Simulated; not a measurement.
# AlH3O (singlet): B2PLYP, PBE-QIDH, RKS PBE0 over a scan of the distance Al1–O2, cc-pVDZ, part 2 of 3

Gaussian basis; cc-pVDZ, all electrons in the functionals, frozen cores in the correlation of double hybrids and RPA. Earlier steps stand in the parts before.

## Step 11: B2PLYP, 4.555 Å

Input file in.yaml:

```yaml
crystal:
  periodic: [false, false, false]
  atoms:
    - {symbol: Al, position_ang: [0.000000, 0.000000, 1.671307]}
    - {symbol: O, position_ang: [0.000000, 0.000000, -2.883693]}
    - {symbol: H, position_ang: [0.000000, 1.386849, 2.431318]}
    - {symbol: H, position_ang: [0.000000, -1.386849, 2.431318]}
    - {symbol: H, position_ang: [0.000000, 0.000000, -3.827918]}
basis:
  gaussian: {orbitals: cc-pVDZ}
magnetization: {spin_polarized: true, initial_magnetization: 0}
hamiltonian: {xc: {name: B2PLYP}}
correlation: {electrons: outside_noble_gas}
```

On the command line:

```
> dft run in.yaml --threads 1 --pin off --events-out ev --progress --plain --max-ram 2393MiB
```

The log of the run, cut to the lines that bear on the results:

```text
Functional definition: B2PLYP
  name "B2PLYP"
  cite "Grimme, J. Chem. Phys. 124, 034108 (2006) doi:10.1063/1.2148954"
  cite "Becke, Phys. Rev. A 38, 3098 (1988) doi:10.1103/PhysRevA.38.3098"
  cite "Lee, Yang & Parr, Phys. Rev. B 37, 785 (1988) doi:10.1103/PhysRevB.37.785"
[...]
441 factors; integrals over basis functions are off by at most 1.0e-3 eV
[...]
mean field -8681.29007344 eV, -319.0315258093 hartree, gradient 1.7e-10 eV, S^2 1.004846; 7 other end points of the search recorded, 0 dependent functions left out
6 core orbitals not correlated: weight in the atoms' cores, before any rotation towards them, 1.000 or more for the frozen orbitals, at most 0.000 for the correlated occupied ones
reference -8681.29024055 eV, -319.0315319504 hartree; 6, 6 occupied and 35, 35 virtual orbitals, 441 factors
second order -6.68267086 eV of doubles, -0.00000000 eV of singles
Total energy: -8683.09456168 eV, -319.0978395290 hartree
```

Wall time 16 s (1 thread of Arm Neoverse V2, shared host).

From the report: ⟨S²⟩ of the determinant 1.005 (pure singlet: 0.00). The determinant is far from a pure spin state, so its energy mixes those of several spin states (harmless only where they are near-degenerate, as at dissociation).

From 1.656 Å: +120.8 kcal/mol.

## Step 12: B2PLYP, 5.618 Å

Input file in.yaml:

```yaml
crystal:
  periodic: [false, false, false]
  atoms:
    - {symbol: Al, position_ang: [0.000000, 0.000000, 2.064284]}
    - {symbol: O, position_ang: [0.000000, 0.000000, -3.553716]}
    - {symbol: H, position_ang: [0.000000, 1.386849, 2.824295]}
    - {symbol: H, position_ang: [0.000000, -1.386849, 2.824295]}
    - {symbol: H, position_ang: [0.000000, 0.000000, -4.497941]}
basis:
  gaussian: {orbitals: cc-pVDZ}
magnetization: {spin_polarized: true, initial_magnetization: 0}
hamiltonian: {xc: {name: B2PLYP}}
correlation: {electrons: outside_noble_gas}
```

Launched as before.

The log of the run, cut to the lines that bear on the results:

```text
Functional definition: B2PLYP
  name "B2PLYP"
  cite "Grimme, J. Chem. Phys. 124, 034108 (2006) doi:10.1063/1.2148954"
  cite "Becke, Phys. Rev. A 38, 3098 (1988) doi:10.1103/PhysRevA.38.3098"
  cite "Lee, Yang & Parr, Phys. Rev. B 37, 785 (1988) doi:10.1103/PhysRevB.37.785"
[...]
441 factors; integrals over basis functions are off by at most 1.0e-3 eV
[...]
mean field -8681.28734913 eV, -319.0314256926 hartree, gradient 2.4e-10 eV, S^2 1.004840; 7 other end points of the search recorded, 0 dependent functions left out
6 core orbitals not correlated: weight in the atoms' cores, before any rotation towards them, 1.000 or more for the frozen orbitals, at most 0.000 for the correlated occupied ones
reference -8681.28751891 eV, -319.0314319318 hartree; 6, 6 occupied and 35, 35 virtual orbitals, 441 factors
second order -6.67540018 eV of doubles, -0.00000000 eV of singles
Total energy: -8683.08987696 eV, -319.0976673684 hartree
```

Wall time 15 s (1 thread of Arm Neoverse V2, shared host).

From the report: ⟨S²⟩ of the determinant 1.005 (pure singlet: 0.00). The determinant is far from a pure spin state, so its energy mixes those of several spin states (harmless only where they are near-degenerate, as at dissociation).

From 1.656 Å: +120.9 kcal/mol.

## Step 13: PBE-QIDH, 1.304 Å

Input file in.yaml:

```yaml
crystal:
  periodic: [false, false, false]
  atoms:
    - {symbol: Al, position_ang: [0.000000, 0.000000, 0.469456]}
    - {symbol: O, position_ang: [0.000000, 0.000000, -0.834544]}
    - {symbol: H, position_ang: [0.000000, 1.386849, 1.229467]}
    - {symbol: H, position_ang: [0.000000, -1.386849, 1.229467]}
    - {symbol: H, position_ang: [0.000000, 0.000000, -1.778769]}
basis:
  gaussian: {orbitals: cc-pVDZ}
hamiltonian: {xc: {name: PBE-QIDH}}
correlation: {electrons: outside_noble_gas}
```

The command is unchanged.

The log of the run, cut to the lines that bear on the results:

```text
Functional definition: PBE-QIDH
  name "PBE-QIDH"
  cite "Brémond, Sancho-García, Pérez-Jiménez & Adamo, J. Chem. Phys. 141, 031101 (2014) doi:10.1063/1.4890314"
  cite "Perdew, Burke & Ernzerhof, Phys. Rev. Lett. 77, 3865 (1996) doi:10.1103/PhysRevLett.77.3865"
[...]
440 factors; integrals over basis functions are off by at most 1.3e-3 eV
[...]
mean field -8677.74112759 eV, -318.9011044546 hartree, gradient 2.3e-6 eV, S^2 0.000000; 0 other end points of the search recorded, 0 dependent functions left out
6 core orbitals not correlated: weight in the atoms' cores, before any rotation towards them, 0.998 or more for the frozen orbitals, at most 0.001 for the correlated occupied ones
reference -8677.74113889 eV, -318.9011048701 hartree; 6, 6 occupied and 35, 35 virtual orbitals, 440 factors
second order -7.66391614 eV of doubles, -0.00000000 eV of singles
Total energy: -8680.29577761 eV, -318.9949861113 hartree
```

Wall time 0.87 s (1 thread of Arm Neoverse V2, shared host).

## Step 14: PBE-QIDH, 1.515 Å

Input file in.yaml:

```yaml
crystal:
  periodic: [false, false, false]
  atoms:
    - {symbol: Al, position_ang: [0.000000, 0.000000, 0.547460]}
    - {symbol: O, position_ang: [0.000000, 0.000000, -0.967540]}
    - {symbol: H, position_ang: [0.000000, 1.386849, 1.307471]}
    - {symbol: H, position_ang: [0.000000, -1.386849, 1.307471]}
    - {symbol: H, position_ang: [0.000000, 0.000000, -1.911765]}
basis:
  gaussian: {orbitals: cc-pVDZ}
hamiltonian: {xc: {name: PBE-QIDH}}
correlation: {electrons: outside_noble_gas}
```

The command is unchanged.

The log of the run, cut to the lines that bear on the results:

```text
Functional definition: PBE-QIDH
  name "PBE-QIDH"
  cite "Brémond, Sancho-García, Pérez-Jiménez & Adamo, J. Chem. Phys. 141, 031101 (2014) doi:10.1063/1.4890314"
  cite "Perdew, Burke & Ernzerhof, Phys. Rev. Lett. 77, 3865 (1996) doi:10.1103/PhysRevLett.77.3865"
[...]
437 factors; integrals over basis functions are off by at most 1.4e-3 eV
[...]
mean field -8681.57515064 eV, -319.0420022031 hartree, gradient 3.6e-6 eV, S^2 0.000000; 0 other end points of the search recorded, 0 dependent functions left out
6 core orbitals not correlated: weight in the atoms' cores, before any rotation towards them, 1.000 or more for the frozen orbitals, at most 0.000 for the correlated occupied ones
reference -8681.57516231 eV, -319.0420026318 hartree; 6, 6 occupied and 35, 35 virtual orbitals, 437 factors
second order -7.81820912 eV of doubles, -0.00000000 eV of singles
Total energy: -8684.18123202 eV, -319.1377739271 hartree
```

Run time: 1.3 s. Hardware: 1 thread of Arm Neoverse V2, shared host.

## Step 15: PBE-QIDH, 1.656 Å

Input file in.yaml:

```yaml
crystal:
  periodic: [false, false, false]
  atoms:
    - {symbol: Al, position_ang: [0.000000, 0.000000, 0.599556]}
    - {symbol: O, position_ang: [0.000000, 0.000000, -1.056365]}
    - {symbol: H, position_ang: [0.000000, 1.386849, 1.359567]}
    - {symbol: H, position_ang: [0.000000, -1.386849, 1.359567]}
    - {symbol: H, position_ang: [0.000000, 0.000000, -2.000590]}
basis:
  gaussian: {orbitals: cc-pVDZ}
hamiltonian: {xc: {name: PBE-QIDH}}
correlation: {electrons: outside_noble_gas}
```

The command is unchanged.

The log of the run, cut to the lines that bear on the results:

```text
Functional definition: PBE-QIDH
  name "PBE-QIDH"
  cite "Brémond, Sancho-García, Pérez-Jiménez & Adamo, J. Chem. Phys. 141, 031101 (2014) doi:10.1063/1.4890314"
  cite "Perdew, Burke & Ernzerhof, Phys. Rev. Lett. 77, 3865 (1996) doi:10.1103/PhysRevLett.77.3865"
[...]
437 factors; integrals over basis functions are off by at most 1.4e-3 eV
[...]
mean field -8682.11990709 eV, -319.0620216333 hartree, gradient 5.7e-6 eV, S^2 0.000000; 0 other end points of the search recorded, 0 dependent functions left out
6 core orbitals not correlated: weight in the atoms' cores, before any rotation towards them, 1.000 or more for the frozen orbitals, at most 0.000 for the correlated occupied ones
reference -8682.11991899 eV, -319.0620220706 hartree; 6, 6 occupied and 35, 35 virtual orbitals, 437 factors
second order -7.91722446 eV of doubles, -0.00000000 eV of singles
Total energy: -8684.75899381 eV, -319.1590062814 hartree
```

Run time: 0.87 s. Hardware: 1 thread of Arm Neoverse V2, shared host.

## Step 16: PBE-QIDH, 1.829 Å

Input file in.yaml:

```yaml
crystal:
  periodic: [false, false, false]
  atoms:
    - {symbol: Al, position_ang: [0.000000, 0.000000, 0.663541]}
    - {symbol: O, position_ang: [0.000000, 0.000000, -1.165459]}
    - {symbol: H, position_ang: [0.000000, 1.386849, 1.423552]}
    - {symbol: H, position_ang: [0.000000, -1.386849, 1.423552]}
    - {symbol: H, position_ang: [0.000000, 0.000000, -2.109684]}
basis:
  gaussian: {orbitals: cc-pVDZ}
hamiltonian: {xc: {name: PBE-QIDH}}
correlation: {electrons: outside_noble_gas}
```

Same command.

The log of the run, cut to the lines that bear on the results:

```text
Functional definition: PBE-QIDH
  name "PBE-QIDH"
  cite "Brémond, Sancho-García, Pérez-Jiménez & Adamo, J. Chem. Phys. 141, 031101 (2014) doi:10.1063/1.4890314"
  cite "Perdew, Burke & Ernzerhof, Phys. Rev. Lett. 77, 3865 (1996) doi:10.1103/PhysRevLett.77.3865"
[...]
437 factors; integrals over basis functions are off by at most 1.4e-3 eV
[...]
mean field -8681.83174498 eV, -319.0514318710 hartree, gradient 5.2e-6 eV, S^2 0.000000; 0 other end points of the search recorded, 0 dependent functions left out
6 core orbitals not correlated: weight in the atoms' cores, before any rotation towards them, 1.000 or more for the frozen orbitals, at most 0.000 for the correlated occupied ones
reference -8681.83175709 eV, -319.0514323161 hartree; 6, 6 occupied and 35, 35 virtual orbitals, 437 factors
second order -8.02400728 eV of doubles, -0.00000000 eV of singles
Total energy: -8684.50642618 eV, -319.1497245923 hartree
```

It took 0.87 s on 1 thread of Arm Neoverse V2, shared host.

From 1.656 Å: +5.8 kcal/mol.

## Step 17: PBE-QIDH, 2.045 Å

Input file in.yaml:

```yaml
crystal:
  periodic: [false, false, false]
  atoms:
    - {symbol: Al, position_ang: [0.000000, 0.000000, 0.743394]}
    - {symbol: O, position_ang: [0.000000, 0.000000, -1.301606]}
    - {symbol: H, position_ang: [0.000000, 1.386849, 1.503405]}
    - {symbol: H, position_ang: [0.000000, -1.386849, 1.503405]}
    - {symbol: H, position_ang: [0.000000, 0.000000, -2.245831]}
basis:
  gaussian: {orbitals: cc-pVDZ}
hamiltonian: {xc: {name: PBE-QIDH}}
correlation: {electrons: outside_noble_gas}
```

Launched as before.

The log of the run, cut to the lines that bear on the results:

```text
Functional definition: PBE-QIDH
  name "PBE-QIDH"
  cite "Brémond, Sancho-García, Pérez-Jiménez & Adamo, J. Chem. Phys. 141, 031101 (2014) doi:10.1063/1.4890314"
  cite "Perdew, Burke & Ernzerhof, Phys. Rev. Lett. 77, 3865 (1996) doi:10.1103/PhysRevLett.77.3865"
[...]
437 factors; integrals over basis functions are off by at most 1.4e-3 eV
[...]
mean field -8680.85064329 eV, -319.0153770491 hartree, gradient 2.1e-6 eV, S^2 0.000000; 0 other end points of the search recorded, 0 dependent functions left out
6 core orbitals not correlated: weight in the atoms' cores, before any rotation towards them, 1.000 or more for the frozen orbitals, at most 0.000 for the correlated occupied ones
reference -8680.85065555 eV, -319.0153774996 hartree; 6, 6 occupied and 35, 35 virtual orbitals, 437 factors
second order -8.12729589 eV of doubles, -0.00000000 eV of singles
Total energy: -8683.55975418 eV, -319.1149350379 hartree
```

Wall time 0.84 s (1 thread of Arm Neoverse V2, shared host).

From 1.656 Å: +27.7 kcal/mol.

## Step 18: PBE-QIDH, 2.317 Å

Input file in.yaml:

```yaml
crystal:
  periodic: [false, false, false]
  atoms:
    - {symbol: Al, position_ang: [0.000000, 0.000000, 0.843948]}
    - {symbol: O, position_ang: [0.000000, 0.000000, -1.473052]}
    - {symbol: H, position_ang: [0.000000, 1.386849, 1.603959]}
    - {symbol: H, position_ang: [0.000000, -1.386849, 1.603959]}
    - {symbol: H, position_ang: [0.000000, 0.000000, -2.417277]}
basis:
  gaussian: {orbitals: cc-pVDZ}
hamiltonian: {xc: {name: PBE-QIDH}}
correlation: {electrons: outside_noble_gas}
```

Launched as before.

The log of the run, cut to the lines that bear on the results:

```text
Functional definition: PBE-QIDH
  name "PBE-QIDH"
  cite "Brémond, Sancho-García, Pérez-Jiménez & Adamo, J. Chem. Phys. 141, 031101 (2014) doi:10.1063/1.4890314"
  cite "Perdew, Burke & Ernzerhof, Phys. Rev. Lett. 77, 3865 (1996) doi:10.1103/PhysRevLett.77.3865"
[...]
440 factors; integrals over basis functions are off by at most 9.9e-4 eV
[...]
mean field -8679.38320893 eV, -318.9614498311 hartree, gradient 3.7e-6 eV, S^2 0.000000; 0 other end points of the search recorded, 0 dependent functions left out
6 core orbitals not correlated: weight in the atoms' cores, before any rotation towards them, 1.000 or more for the frozen orbitals, at most 0.000 for the correlated occupied ones
reference -8679.38322128 eV, -318.9614502846 hartree; 6, 6 occupied and 35, 35 virtual orbitals, 440 factors
second order -8.20824343 eV of doubles, -0.00000000 eV of singles
Total energy: -8682.11930242 eV, -319.0619994121 hartree
```

It took 0.87 s on 1 thread of Arm Neoverse V2, shared host.

From 1.656 Å: +60.9 kcal/mol.

## Step 19: PBE-QIDH, 2.669 Å

Input file in.yaml:

```yaml
crystal:
  periodic: [false, false, false]
  atoms:
    - {symbol: Al, position_ang: [0.000000, 0.000000, 0.974078]}
    - {symbol: O, position_ang: [0.000000, 0.000000, -1.694922]}
    - {symbol: H, position_ang: [0.000000, 1.386849, 1.734089]}
    - {symbol: H, position_ang: [0.000000, -1.386849, 1.734089]}
    - {symbol: H, position_ang: [0.000000, 0.000000, -2.639147]}
basis:
  gaussian: {orbitals: cc-pVDZ}
magnetization: {spin_polarized: true, initial_magnetization: 0}
hamiltonian: {xc: {name: PBE-QIDH}}
correlation: {electrons: outside_noble_gas}
```

Same command.

The log of the run, cut to the lines that bear on the results:

```text
Functional definition: PBE-QIDH
  name "PBE-QIDH"
  cite "Brémond, Sancho-García, Pérez-Jiménez & Adamo, J. Chem. Phys. 141, 031101 (2014) doi:10.1063/1.4890314"
  cite "Perdew, Burke & Ernzerhof, Phys. Rev. Lett. 77, 3865 (1996) doi:10.1103/PhysRevLett.77.3865"
[...]
439 factors; integrals over basis functions are off by at most 1.0e-3 eV
[...]
mean field -8677.64610963 eV, -318.8976126092 hartree, gradient 4.7e-6 eV, S^2 0.000000; 4 other end points of the search recorded, 0 dependent functions left out
6 core orbitals not correlated: weight in the atoms' cores, before any rotation towards them, 1.000 or more for the frozen orbitals, at most 0.000 for the correlated occupied ones
reference -8677.64612209 eV, -318.8976130669 hartree; 6, 6 occupied and 35, 35 virtual orbitals, 439 factors
second order -8.25706990 eV of doubles, -0.00000000 eV of singles
Total energy: -8680.39847872 eV, -318.9987603076 hartree
```

Run time: 2.3 s. Hardware: 1 thread of Arm Neoverse V2, shared host.

From the report: ⟨S²⟩ of the determinant 0.000 (pure singlet: 0.00).

From 1.656 Å: +100.6 kcal/mol.

(Continued in part 3 of 3.)
